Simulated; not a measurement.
# AlSiH₂ (quartet): correlated methods under varied settings at distance Si1–Al2 = 5.363 Å

Aim: run AlSiH₂ (quartet) at one geometry under a spread of methods and options, and see what each costs and gives.

Computed with an electronic-structure code, Gaussian basis. Level: the settings change from run to run.

36 further runs of the same task are left out: 14 for a known fault of the program, 14 that didn't finish, 8 set aside as unsound or not needed.

## (1) What is computed

The geometry derives from a PBE0/def2-TZVP stationary point (not a proven minimum). One bond is set to the value named and the two fragments are kept rigid.

4 atoms, charge 0, spin multiplicity 4.

Atoms are counted from 1 here; the program's logs count them from 0.

Bond lengths: Al2–H3 1.583 Å, Al2–H4 1.583 Å. Angles: H3–Al2–H4 125.2°.

## (2) MP2 on ROHF/cc-pVDZ

in.yaml

```yaml
crystal:
  periodic: [false, false, false]
  atoms:
    - {symbol: Si, position_ang: [0.000000, 0.000000, 4.386575]}
    - {symbol: Al, position_ang: [0.000000, 0.000000, -0.976425]}
    - {symbol: H, position_ang: [0.000000, 1.405470, -1.705075]}
    - {symbol: H, position_ang: [0.000000, -1.405470, -1.705075]}
basis:
  gaussian: {orbitals: cc-pVDZ}
magnetization: {spin_polarized: false, initial_magnetization: 3}
correlation: {method: mp2, electrons: valence}
```

On the command line:

```console
$ dft run in.yaml --threads 1 --pin off --events-out ev --progress --plain --max-ram 2393MiB
```

Standard output:

```text
Functional definition: HF
  name "HF"
  cite "Fock, Z. Phys. 61, 126 (1930) doi:10.1007/BF01340294"
  parent pbe
  exchange = exact_x
  correlation = 0
451 factors; integrals over basis functions are off by at most 1.0e-3 eV
mean field evaluation 1: about -14471.7405 eV, gradient 8.1e0 eV
mean field evaluation 2: about -14471.7419 eV, gradient 8.1e0 eV
mean field evaluation 4: about -14472.9456 eV, gradient 6.8e-1 eV
mean field evaluation 8: about -14472.9556 eV, gradient 3.2e-3 eV
mean field evaluation 16: about -14472.9181 eV, gradient 5.9e-7 eV
mean field evaluation 32: about -14472.9556 eV, gradient 3.2e-2 eV
mean field evaluation 64: about -14472.9545 eV, gradient 2.2e-2 eV
mean field evaluation 96: about -14472.9555 eV, gradient 2.3e-2 eV
mean field -14472.95555519 eV, -531.8713065317 hartree, gradient 2.8e-6 eV, S^2 3.750000; 13 other end points of the search recorded, 0 dependent functions left out
mean field evaluation 128: about -14473.0772 eV, gradient 1.2e-3 eV
mean field evaluation 160: about -14473.0394 eV, gradient 3.5e-1 eV
mean field evaluation 192: about -14473.0625 eV, gradient 1.7e-1 eV
10 core orbitals not correlated: weight in the atoms' cores, before any rotation towards them, 1.000 or more for the frozen orbitals, at most 0.000 for the correlated occupied ones
reference -14472.95555519 eV, -531.8713065317 hartree; 6, 3 occupied and 30, 33 virtual orbitals, 451 factors
second order -2.78518456 eV of doubles, -0.07349313 eV of singles
Total energy: -14475.81423288 eV, -531.9763609991 hartree
```

It took 1.4 s on 1 thread of Intel Xeon 6975P-C, shared host.

## (3) MP2 on UHF/6-31++G**

Changes to in.yaml since step 2:

```diff
@@ -8,4 +8,5 @@
 basis:
-  gaussian: {orbitals: cc-pVDZ}
-magnetization: {spin_polarized: false, initial_magnetization: 3}
-correlation: {method: mp2, electrons: valence}
+  gaussian: {orbitals: "6-31++G**"}
+magnetization: {spin_polarized: true, initial_magnetization: 3}
+correlation: {method: mp2, electrons: outside_noble_gas}
+output: {forces: true}
```

Same command.

Standard output, shortened:

```text
Functional definition: HF
  name "HF"
  cite "Fock, Z. Phys. 61, 126 (1930) doi:10.1007/BF01340294"
  parent pbe
[...]
484 factors; integrals over basis functions are off by at most 1.1e-3 eV
[...]
mean field -14472.23295800 eV, -531.8447515748 hartree, gradient 3.0e-6 eV, S^2 3.758575; 14 other end points of the search recorded, 0 dependent functions left out
10 core orbitals not correlated: weight in the atoms' cores, before any rotation towards them, 1.000 or more for the frozen orbitals, at most 0.000 for the correlated occupied ones
reference -14472.23295800 eV, -531.8447515748 hartree; 6, 3 occupied and 42, 45 virtual orbitals, 484 factors
second order -2.54095909 eV of doubles, -0.00000000 eV of singles
[...]
Total energy: -14474.77391709 eV, -531.9381300990 hartree
Atom 0 at     0.000000     0.000000     4.386575 Å, force     0.000000     0.000000    -0.036031 eV/Å
Atom 1 at     0.000000     0.000000    -0.976425 Å, force    -0.000000     0.000000     0.383481 eV/Å
Atom 2 at     0.000000     1.405470    -1.705075 Å, force     0.000000    -0.056593    -0.173725 eV/Å
Atom 3 at     0.000000    -1.405470    -1.705075 Å, force    -0.000000     0.056593    -0.173725 eV/Å
Dipole moment:     0.000000    -0.000000     0.018324 e Å
```

Run time: 1.8 s. Hardware: 1 thread of Intel Xeon 6975P-C, shared host.

From the report: ⟨S²⟩ of the determinant 3.759 (pure quartet: 3.75).

## (4) CASSCF(3,4)/6-31G

in.yaml

```yaml
crystal:
  periodic: [false, false, false]
  atoms:
    - {symbol: Si, position_ang: [0.000000, 0.000000, 4.386575]}
    - {symbol: Al, position_ang: [0.000000, 0.000000, -0.976425]}
    - {symbol: H, position_ang: [0.000000, 1.405470, -1.705075]}
    - {symbol: H, position_ang: [0.000000, -1.405470, -1.705075]}
basis:
  gaussian: {orbitals: 6-31G}
magnetization: {spin_polarized: false, initial_magnetization: 3}
correlation: {active_space: {window: {electrons: 3, orbitals: 4}, states: [{multiplicity: 4, weights: [1, 0.5, 1, 0.5]}], root: 0}}
accuracy: high
```

The command is unchanged.

Standard output, shortened:

```text
Functional definition: HF
  name "HF"
  cite "Fock, Z. Phys. 61, 126 (1930) doi:10.1007/BF01340294"
  parent pbe
[...]
610 factors; integrals over basis functions are off by at most 1.9e-8 eV
[...]
mean field -14471.47230292 eV, -531.8167980159 hartree, gradient 9.6e-8 eV, S^2 3.750000; 14 other end points of the search recorded, 0 dependent functions left out
reference -14471.47230292 eV, -531.8167980159 hartree; 16, 13 occupied and 14, 17 virtual orbitals, 610 factors
state -14471.43895104 eV, -531.8155723570 hartree
state -14471.39579760 eV, -531.8139864975 hartree
state -14471.39152372 eV, -531.8138294353 hartree
state -14467.06046443 eV, -531.6546659419 hartree
an earlier search ended where averaged states of different weights were degenerate, so these states were given the mean of their weights and the orbitals were optimised with it; in the result, neighbours among these states lie up to 4.3e-3 eV apart
Total energy: -14471.43895104 eV, -531.8155723570 hartree
```

Wall time 1.3 s (1 thread of Intel Xeon 6975P-C, shared host).

From the report: 4 determinants; active occupations (of the averaged states) 0.83, 0.75, 0.75, 0.67.

## (5) MP2 on ROHF/6-31++G**

Changes to in.yaml since step 4:

```diff
@@ -8,5 +8,5 @@
 basis:
-  gaussian: {orbitals: 6-31G}
+  gaussian: {orbitals: "6-31++G**"}
 magnetization: {spin_polarized: false, initial_magnetization: 3}
-correlation: {active_space: {window: {electrons: 3, orbitals: 4}, states: [{multiplicity: 4, weights: [1, 0.5, 1, 0.5]}], root: 0}}
-accuracy: high
+hamiltonian: {pseudopotentials: {relativity: scalar}}
+correlation: {method: mp2, electrons: valence}
```

Same command.

Standard output, shortened:

```text
Functional definition: HF
  name "HF"
  cite "Fock, Z. Phys. 61, 126 (1930) doi:10.1007/BF01340294"
  parent pbe
[...]
484 factors; integrals over basis functions are off by at most 1.1e-3 eV
[...]
mean field -14497.74789318 eV, -532.7824081478 hartree, gradient 7.9e-6 eV, S^2 3.750000; 14 other end points of the search recorded, 0 dependent functions left out
[...]
10 core orbitals not correlated: weight in the atoms' cores, before any rotation towards them, 1.000 or more for the frozen orbitals, at most 0.000 for the correlated occupied ones
reference -14497.74789318 eV, -532.7824081478 hartree; 6, 3 occupied and 42, 45 virtual orbitals, 484 factors
second order -2.56753013 eV of doubles, -0.05893478 eV of singles
Total energy: -14500.37435808 eV, -532.8789289527 hartree
Relativity: scalar
```

Run time: 2.6 s. Hardware: 1 thread of Intel Xeon 6975P-C, shared host.

## (6) BCCD on ROHF/6-31G

Changes to in.yaml since step 5:

```diff
@@ -8,5 +8,4 @@
 basis:
-  gaussian: {orbitals: "6-31++G**"}
+  gaussian: {orbitals: 6-31G, fitting: {mean_field: def2-universal-jkfit}}
 magnetization: {spin_polarized: false, initial_magnetization: 3}
-hamiltonian: {pseudopotentials: {relativity: scalar}}
-correlation: {method: mp2, electrons: valence}
+correlation: {method: bccd, electrons: all}
```

The command is unchanged.

Standard output, shortened:

```text
Functional definition: HF
  name "HF"
  cite "Fock, Z. Phys. 61, 126 (1930) doi:10.1007/BF01340294"
  parent pbe
[...]
292 factors; integrals over basis functions are off by at most 1.0e-1 eV
[...]
mean field -14471.47247722 eV, -531.8168044216 hartree, gradient 4.2e-7 eV, S^2 3.750000; 17 other end points of the search recorded, 0 dependent functions left out
[...]
determinant -14471.47247722 eV, -531.8168044216 hartree, with singles and doubles -14473.49681908 eV, -531.8911976126 hartree
determinant -14471.44151839 eV, -531.8156667054 hartree, with singles and doubles -14473.45939513 eV, -531.8898223077 hartree
determinant -14471.43698152 eV, -531.8154999785 hartree, with singles and doubles -14473.45513172 eV, -531.8896656303 hartree
determinant -14469.78488629 eV, -531.7547865986 hartree, with singles and doubles -14472.09030147 eV, -531.8395090440 hartree
determinant -14469.78037554 eV, -531.7546208317 hartree, with singles and doubles -14472.08465319 eV, -531.8393014734 hartree
determinant -14469.70323411 eV, -531.7517859364 hartree, with singles and doubles -14472.01253066 eV, -531.8366510192 hartree
determinant -14471.47247722 eV, -531.8168044216 hartree, with singles and doubles -14473.49685527 eV, -531.8911989426 hartree
determinant -14471.44151839 eV, -531.8156667054 hartree, with singles and doubles -14473.45939107 eV, -531.8898221587 hartree
determinant -14471.43698152 eV, -531.8154999785 hartree, with singles and doubles -14473.45515709 eV, -531.8896665628 hartree
reference -14471.47247722 eV, -531.8168044216 hartree; 16, 13 occupied and 14, 17 virtual orbitals, 292 factors
second order -1.39916138 eV of doubles, -0.00543318 eV of singles
cycle   1  -2.02447698 eV  change   -9.9e-5 eV  update   1.8e-3
[...]
cycle   5  -2.02397643 eV  change   -1.5e-5 eV  update   1.8e-5
Total energy: -14473.49645365 eV, -531.8911841835 hartree
```

It took 3.2 s on 1 thread of Intel Xeon 6975P-C, shared host.

From the report: correlation -2.0240 eV; largest double amplitude 0.08.

## (7) CASCI(7,6)/6-31G

Changes to in.yaml since step 6:

```diff
@@ -8,4 +8,6 @@
 basis:
-  gaussian: {orbitals: 6-31G, fitting: {mean_field: def2-universal-jkfit}}
+  gaussian: {orbitals: 6-31G}
 magnetization: {spin_polarized: false, initial_magnetization: 3}
-correlation: {method: bccd, electrons: all}
+correlation: {active_space: {window: {electrons: 7, orbitals: 6}, fixed_orbitals: true}}
+accuracy: high
+output: {forces: true}
```

The command is unchanged.

Standard output, shortened:

```text
Functional definition: HF
  name "HF"
  cite "Fock, Z. Phys. 61, 126 (1930) doi:10.1007/BF01340294"
  parent pbe
[...]
610 factors; integrals over basis functions are off by at most 1.9e-8 eV
[...]
mean field -14471.47230292 eV, -531.8167980159 hartree, gradient 9.6e-8 eV, S^2 3.750000; 14 other end points of the search recorded, 0 dependent functions left out
reference -14471.47230292 eV, -531.8167980159 hartree; 16, 13 occupied and 14, 17 virtual orbitals, 610 factors
state -14471.65434859 eV, -531.8234880709 hartree
[...]
Total energy: -14471.65434859 eV, -531.8234880709 hartree
Atom 0 at     0.000000     0.000000     4.386575 Å, force     0.000000     0.000000    -0.024229 eV/Å
Atom 1 at     0.000000     0.000000    -0.976425 Å, force    -0.000000     0.000000     0.652994 eV/Å
Atom 2 at     0.000000     1.405470    -1.705075 Å, force     0.000000     0.219868    -0.314383 eV/Å
Atom 3 at     0.000000    -1.405470    -1.705075 Å, force     0.000000    -0.219868    -0.314383 eV/Å
Dipole moment:    -0.000000    -0.000000     0.070115 e Å
```

Run time: 0.87 s. Hardware: 1 thread of Intel Xeon 6975P-C, shared host.

From the report: 28 determinants; active occupations 2.00, 1.98, 1.00, 1.00, 1.00, 0.02.

## (8) NEVPT2(5,5)/6-31G*

Changes to in.yaml since step 7:

```diff
@@ -8,6 +8,4 @@
 basis:
-  gaussian: {orbitals: 6-31G}
+  gaussian: {orbitals: "6-31G*"}
 magnetization: {spin_polarized: false, initial_magnetization: 3}
-correlation: {active_space: {window: {electrons: 7, orbitals: 6}, fixed_orbitals: true}}
-accuracy: high
-output: {forces: true}
+correlation: {method: sc_nevpt2, electrons: outside_noble_gas, active_space: {window: {electrons: 5, orbitals: 5}}}
```

The command is unchanged.

Standard output, shortened:

```text
Functional definition: HF
  name "HF"
  cite "Fock, Z. Phys. 61, 126 (1930) doi:10.1007/BF01340294"
  parent pbe
[...]
394 factors; integrals over basis functions are off by at most 6.0e-4 eV
[...]
mean field -14472.03882701 eV, -531.8376173925 hartree, gradient 4.8e-6 eV, S^2 3.750000; 14 other end points of the search recorded, 0 dependent functions left out
reference -14472.03882701 eV, -531.8376173925 hartree; 16, 13 occupied and 26, 29 virtual orbitals, 394 factors
state -14472.41712561 eV, -531.8515196094 hartree
state -14472.41712561 eV, -531.8515196094 hartree; corrected -14474.38520487 eV, -531.9238451884 hartree
state -14472.40070551 eV, -531.8509161820 hartree
state -14472.40070551 eV, -531.8509161820 hartree; corrected -14474.45873106 eV, -531.9265472260 hartree
state -14472.40070551 eV, -531.8509161820 hartree; corrected -14474.45873106 eV, -531.9265472260 hartree
WARN: the results are in doubt because another end's mean lies 0.016 eV lower, and its corrected mean 0.074 eV higher
Total energy: -14474.45873106 eV, -531.9265472260 hartree
In doubt: another end's mean lies 0.016 eV lower, and its corrected mean 0.074 eV higher
```

It took 2 s on 1 thread of Intel Xeon 6975P-C, shared host.

From the report: 11 determinants; active occupations 1.96, 1.00, 1.00, 1.00, 0.04. Mind the lines of doubt at the end of the log.

## (9) CCSDT/cc-pVDZ

Changes to in.yaml since step 8:

```diff
@@ -8,4 +8,5 @@
 basis:
-  gaussian: {orbitals: "6-31G*"}
+  gaussian: {orbitals: cc-pVDZ}
 magnetization: {spin_polarized: false, initial_magnetization: 3}
-correlation: {method: sc_nevpt2, electrons: outside_noble_gas, active_space: {window: {electrons: 5, orbitals: 5}}}
+hamiltonian: {xc: {name: PBE}}
+correlation: {method: ccsdt, electrons: valence}
```

The command is unchanged.

Standard output, shortened:

```text
Functional definition: PBE
  name "PBE"
  cite "Perdew, Burke & Ernzerhof, Phys. Rev. Lett. 77, 3865 (1996) doi:10.1103/PhysRevLett.77.3865"
  parent pbe
[...]
825 factors; integrals over basis functions are off by at most 2.1e-7 eV
[...]
mean field -14493.55018314 eV, -532.6281451493 hartree, gradient 2.0e-6 eV, S^2 3.750000; 12 other end points of the search recorded, 0 dependent functions left out
[...]
10 core orbitals not correlated: weight in the atoms' cores, before any rotation towards them, 1.000 or more for the frozen orbitals, at most 0.000 for the correlated occupied ones
reference -14472.41848394 eV, -531.8515695274 hartree; 6, 3 occupied and 30, 33 virtual orbitals, 825 factors
second order -2.95617227 eV of doubles, -0.33442501 eV of singles
cycle   1  -4.00151358 eV  change   -7.1e-1 eV  update   7.9e-2
[...]
cycle  20  -4.40557180 eV  change   -1.4e-7 eV  update   7.6e-7
Total energy: -14476.82405574 eV, -532.0134713047 hartree
```

Wall time 9 s (1 thread of Intel Xeon 6975P-C, shared host).

From the report: correlation -4.4056 eV; T1 0.051; largest double amplitude 0.10. The orbitals are Kohn-Sham ones, so correlation energy and T1 don't compare with those on Hartree-Fock orbitals.

## (10) CCSD on UHF/cc-pVDZ

in.yaml

```yaml
crystal:
  periodic: [false, false, false]
  atoms:
    - {symbol: Si, position_ang: [0.000000, 0.000000, 4.386575]}
    - {symbol: Al, position_ang: [0.000000, 0.000000, -0.976425]}
    - {symbol: H, position_ang: [0.000000, 1.405470, -1.705075]}
    - {symbol: H, position_ang: [0.000000, -1.405470, -1.705075]}
basis:
  gaussian: {orbitals: cc-pVDZ, fitting: {mean_field: def2-universal-jkfit}}
magnetization: {spin_polarized: true, initial_magnetization: 3}
hamiltonian: {pseudopotentials: {relativity: scalar}}
correlation: {method: ccsd, electrons: all, diis_vectors: 12}
output: {forces: true}
```

The command is unchanged.

Standard output, shortened:

```text
Functional definition: HF
  name "HF"
  cite "Fock, Z. Phys. 61, 126 (1930) doi:10.1007/BF01340294"
  parent pbe
[...]
292 factors; integrals over basis functions are off by at most 4.1e-1 eV
[...]
mean field -14498.59573925 eV, -532.8135659162 hartree, gradient 3.0e-6 eV, S^2 3.763983; 18 other end points of the search recorded, 0 dependent functions left out
determinant -14498.59573925 eV, -532.8135659162 hartree, with singles and doubles -14502.64596834 eV, -532.9624090899 hartree
determinant -14498.55924932 eV, -532.8122249361 hartree, with singles and doubles -14502.61129806 eV, -532.9611349806 hartree
determinant -14498.55538389 eV, -532.8120828843 hartree, with singles and doubles -14502.60796796 eV, -532.9610126019 hartree
determinant -14496.85000009 eV, -532.7494111855 hartree, with singles and doubles -14501.09245467 eV, -532.9053185158 hartree
[...]
determinant -14498.55538389 eV, -532.8120828843 hartree, with singles and doubles -14502.60803296 eV, -532.9610149904 hartree
reference -14498.59573925 eV, -532.8135659162 hartree; 16, 13 occupied and 30, 33 virtual orbitals, 292 factors
second order -3.01431341 eV of doubles, -0.00000000 eV of singles
cycle   1  -4.05015211 eV  change    4.7e-6 eV  update   2.8e-6
[...]
cycle  10  -4.05014749 eV  change    1.4e-8 eV  update   1.6e-8
[...]
Total energy: -14502.64588674 eV, -532.9624060911 hartree
Relativity: scalar
Atom 0 at     0.000000     0.000000     4.386575 Å, force     0.000000     0.000000    -0.036858 eV/Å
Atom 1 at     0.000000     0.000000    -0.976425 Å, force     0.000000    -0.000000     0.519898 eV/Å
Atom 2 at     0.000000     1.405470    -1.705075 Å, force    -0.000000     0.111057    -0.241520 eV/Å
Atom 3 at     0.000000    -1.405470    -1.705075 Å, force    -0.000000    -0.111057    -0.241520 eV/Å
Dipole moment:    -0.000000     0.000000    -0.006564 e Å
```

It took 21 s on 1 thread of Intel Xeon 6975P-C, shared host.

From the report: ⟨S²⟩ of the determinant 3.764 (pure quartet: 3.75); correlation -4.0501 eV; T1 0.007; largest double amplitude 0.09.

## (11) All runs side by side

Where basis and cores are those of an earlier UCCSDT(Q)/cc-pVDZ run (-14476.9516 eV), and the state is the same kind, the miss against it is given. † marks a result that the program doubts.

```tsv
level	correlated	functions	energy (eV)	from UCCSDT(Q) (meV)	time
MP2 on ROHF/cc-pVDZ	valence	46	-14475.8142	1137.4	1.4 s
MP2 on UHF/6-31++G**	outside noble gas	58	-14474.7739		1.8 s
CASSCF(3,4)/6-31G (lowest root of an average)		30	-14471.4390		1.3 s
MP2 on ROHF/6-31++G** (relativity set)	valence	58	-14500.3744		2.6 s
BCCD on ROHF/6-31G	all	30	-14473.4965		3.2 s
CASCI(7,6)/6-31G		30	-14471.6543		0.87 s
NEVPT2(5,5)/6-31G* †	outside noble gas	42	-14474.4587		2 s
CCSDT/cc-pVDZ (on PBE orbitals)	valence	46	-14476.8241	127.6	9 s
CCSD on UHF/cc-pVDZ (relativity set)	all	46	-14502.6459		21 s
```

## (12) Outcome

```
quantity                                       value
    runs                                           9
quickest                    CASCI(7,6)/6-31G, 0.87 s
 slowest  CCSD on UHF/cc-pVDZ (relativity set), 21 s
```

What this shows: Total energies in different bases, with other cores or another treatment of relativity can't be set against each other. CCSD on UHF/cc-pVDZ (relativity set) took 24 times as long as CASCI(7,6)/6-31G; the jobs differ in more than the method. Among the correlated runs with a miss given, it spans +128 to +1137 meV. Cores frozen from Kohn-Sham orbitals shift the total energy.
